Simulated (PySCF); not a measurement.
C2H4Cl (SMILES [CH2-]CCl), charge -1, singlet, at the geometry of the source list (in this run its highest filled SCF level lies above zero, so its values depend strongly on the basis, on diffuse functions most of all), with bond 5-1 at 1.5 times its length; PBE/STO-3G run with PySCF.

The PySCF input:
```python
from pyscf import gto, scf, dft

mol = gto.Mole()
mol.atom = '''
    C    -0.524401    0.298022    0.000000
    C     0.981426    0.138218    0.000000
    Cl   -1.347954   -1.289584    0.000000
    H    -0.869380    0.832035    0.885248
    H    -1.041870    1.099042   -1.327872
    H     1.314845   -0.405364    0.885398
    H     1.314845   -0.405364   -0.885398
'''
mol.basis = 'sto-3g'
mol.charge = -1
mol.spin = 0
mol.verbose = 4
mol.build()

mf = dft.RKS(mol)
mf.xc = 'pbe'
mf.kernel()
mo_i, mo_e, stable_i, stable_e = mf.stability(internal=True, external=True, return_status=True, nroots=6, tol=1e-6)
print('internally stable:', stable_i, ' externally stable:', stable_e)
if not stable_e:
    umf = mf.to_uhf() if not hasattr(mf, 'xc') else mf.to_uks()
    umf.scf_summary = {}
    umf.kernel(umf.make_rdm1(mo_e, umf.mo_occ))
mf.analyze()
```

**Question.** Write the output that PySCF gives for this input, abridged.

**Answer.** 
```
PySCF version 2.14.0

[INPUT] verbose = 4
[INPUT] num. atoms = 7
[INPUT] num. electrons = 34
[INPUT] charge = -1
[INPUT] spin (= nelec alpha-beta = 2S) = 0
[INPUT] symmetry False subgroup None
[INPUT] Mole.unit = angstrom
[INPUT] Symbol           X                Y                Z      unit          X                Y                Z       unit  Magmom
[INPUT]  1 C     -0.524401000000   0.298022000000   0.000000000000 AA   -0.990974269448   0.563179959095   0.000000000000 Bohr   0.0
[INPUT]  2 C      0.981426000000   0.138218000000   0.000000000000 AA    1.854626351527   0.261194165485   0.000000000000 Bohr   0.0
[INPUT]  3 Cl    -1.347954000000  -1.289584000000   0.000000000000 AA   -2.547263888512  -2.436960574621   0.000000000000 Bohr   0.0
[INPUT]  4 H     -0.869380000000   0.832035000000   0.885248000000 AA   -1.642890098174   1.572318276052   1.672876272319 Bohr   0.0
[INPUT]  5 H     -1.041870000000   1.099042000000  -1.327872000000 AA   -1.968848957401   2.076888379394  -2.509314408478 Bohr   0.0
[INPUT]  6 H      1.314845000000  -0.405364000000   0.885398000000 AA    2.484696946254  -0.766026940758   1.673159731238 Bohr   0.0
[INPUT]  7 H      1.314845000000  -0.405364000000  -0.885398000000 AA    2.484696946254  -0.766026940758  -1.673159731238 Bohr   0.0

nuclear repulsion = 93.2890453435404
number of shells = 15
number of NR pGTOs = 69
number of NR cGTOs = 23
basis = sto-3g
ecp = {}

******** <class 'pyscf.dft.rks.RKS'> ********
method = RKS
initial guess = minao
damping factor = 0
level_shift factor = 0
DIIS = <class 'pyscf.scf.diis.CDIIS'>
diis_start_cycle = 1
diis_space = 8
diis_damp = 0
SCF conv_tol = 1e-09
SCF conv_tol_grad = None
SCF max_cycles = 50
direct_scf = True
direct_scf_tol = 1e-13
XC library pyscf.dft.libxc version 7.1.2
    S. Lehtola, C. Steigemann, M. J. T. Oliveira, and M. A. L. Marques,  SoftwareX 7, 1–5 (2018)
XC functionals = pbe
    J. P. Perdew, K. Burke, and M. Ernzerhof,  Phys. Rev. Lett. 77, 3865 (1996)
    J. P. Perdew, K. Burke, and M. Ernzerhof,  Phys. Rev. Lett. 78, 1396 (1997)
    J. P. Perdew, K. Burke, and M. Ernzerhof,  Phys. Rev. Lett. 77, 3865 (1996)
    J. P. Perdew, K. Burke, and M. Ernzerhof,  Phys. Rev. Lett. 78, 1396 (1997)
radial grids:
    Treutler-Ahlrichs [JCP 102, 346 (1995); DOI:10.1063/1.469408] (M4) radial grids

becke partition: Becke, JCP 88, 2547 (1988); DOI:10.1063/1.454033
pruning grids: <function nwchem_prune>
grids dens level: 3
symmetrized grids: False
atomic radii adjust function: <function treutler_atomic_radii_adjust>
small_rho_cutoff = 0
Set gradient conv threshold to 3.16228e-05
Initial guess from minao.
tot grids = 86352
init E= -532.070655671985
cycle= 1 E= -532.174312077861  delta_E= -0.104  |g|= 0.473  |ddm|= 3.26
cycle= 2 E= -530.892980956093  delta_E= 1.28  |g|= 1.27  |ddm|= 4.19
cycle= 3 E= -532.222168999062  delta_E= -1.33  |g|= 0.318  |ddm|= 4.15
cycle= 4 E= -532.246662204346  delta_E= -0.0245  |g|= 0.188  |ddm|= 0.331
cycle= 5 E= -532.261112656646  delta_E= -0.0145  |g|= 0.108  |ddm|= 0.536
cycle= 6 E= -532.265531567025  delta_E= -0.00442  |g|= 0.013  |ddm|= 0.178
cycle= 7 E= -532.265595446532  delta_E= -6.39e-05  |g|= 0.00374  |ddm|= 0.0355
cycle= 8 E= -532.265603807073  delta_E= -8.36e-06  |g|= 0.000857  |ddm|= 0.0155
cycle= 9 E= -532.265604127522  delta_E= -3.2e-07  |g|= 7.67e-05  |ddm|= 0.00233
cycle= 10 E= -532.265604129796  delta_E= -2.27e-09  |g|= 2.55e-05  |ddm|= 0.000133
cycle= 11 E= -532.265604130144  delta_E= -3.48e-10  |g|= 1.96e-06  |ddm|= 8.07e-05
Extra cycle  E= -532.265604130139  delta_E= 4.43e-12  |g|= 3.49e-06  |ddm|= 2.31e-05
converged SCF energy = -532.265604130139
rhf_internal: lowest eigs of H = [0.32090945 1.07944489 1.19394832 1.28410441 1.37258302 1.45684981]
<class 'pyscf.dft.rks.RKS'> wavefunction is stable in the internal stability analysis

WARN: QR decomposition removed 1 vectors.

rhf_real2complex: lowest eigs of H = [0.06045431 0.16153698 0.24867595 0.2618799  0.30465692 0.33577877]
<class 'pyscf.dft.rks.RKS'> wavefunction is stable in the real -> complex stability analysis
rhf_external: lowest eigs of H = [0.04603634 0.11136657 0.14571506 0.25000452 0.28395895 0.31304141]
<class 'pyscf.dft.rks.RKS'> wavefunction is stable in the RHF/RKS -> UHF/UKS stability analysis
internally stable: True  externally stable: True
**** SCF Summaries ****
Total Energy =                        -532.265604130139309
Nuclear Repulsion Energy =              93.289045343540351
One-electron Energy =                 -928.900053834289224
Two-electron Energy =                  303.345404360609564
Two-electron Coulomb Energy =          343.966490579477238
DFT Exchange-Correlation Energy =      -40.621086218867703
**** MO energy ****
MO #1   energy= -99.257601729382   occ= 2
MO #2   energy= -9.48028001723452  occ= 2
MO #3   energy= -9.26443331963422  occ= 2
MO #4   energy= -8.63700239540455  occ= 2
MO #5   energy= -6.48801313576113  occ= 2
MO #6   energy= -6.47375830414501  occ= 2
MO #7   energy= -6.47315753109923  occ= 2
MO #8   energy= -0.451727591183735 occ= 2
MO #9   energy= -0.298285051036719 occ= 2
MO #10  energy= -0.202505939230619 occ= 2
MO #11  energy= -0.0793026156551603 occ= 2
MO #12  energy= -0.0386162344104637 occ= 2
MO #13  energy= -0.00400179535914269 occ= 2
MO #14  energy= 0.0271207462324407 occ= 2
MO #15  energy= 0.069897711354994  occ= 2
MO #16  energy= 0.0831024893246267 occ= 2
MO #17  energy= 0.271322004401272  occ= 2
MO #18  energy= 0.331779670385598  occ= 0
MO #19  energy= 0.432860243634395  occ= 0
MO #20  energy= 0.633644512840634  occ= 0
MO #21  energy= 0.725356137406704  occ= 0
MO #22  energy= 0.748769056820014  occ= 0
MO #23  energy= 0.774465955528329  occ= 0
 ** Mulliken pop on meta-lowdin orthogonal AOs  **
 ** Mulliken pop  **
pop of  0 C 1s            1.99962
pop of  0 C 2s            1.16320
pop of  0 C 2px           1.02250
pop of  0 C 2py           0.91409
pop of  0 C 2pz           0.93996
pop of  1 C 1s            1.99957
pop of  1 C 2s            1.14740
pop of  1 C 2px           0.96502
pop of  1 C 2py           1.39405
pop of  1 C 2pz           0.92414
pop of  2 Cl 1s           2.00000
pop of  2 Cl 2s           1.99989
pop of  2 Cl 3s           1.93046
pop of  2 Cl 2px          1.99990
pop of  2 Cl 2py          1.99958
pop of  2 Cl 2pz          1.99998
pop of  2 Cl 3px          1.89438
pop of  2 Cl 3py          1.52807
pop of  2 Cl 3pz          1.97154
pop of  3 H 1s            0.99509
pop of  4 H 1s            1.12195
pop of  5 H 1s            1.04250
pop of  6 H 1s            1.04710
 ** Mulliken atomic charges  **
charge of    0C =     -0.03937
charge of    1C =     -0.43019
charge of    2Cl =     -0.32380
charge of    3H =      0.00491
charge of    4H =     -0.12195
charge of    5H =     -0.04250
charge of    6H =     -0.04710

WARN: System has nonzero charge -1; the dipole moment is origin-dependent.
Location of origin: [0. 0. 0.]

Dipole moment(X, Y, Z, Debye): -0.04466,  1.00483,  0.78291
```
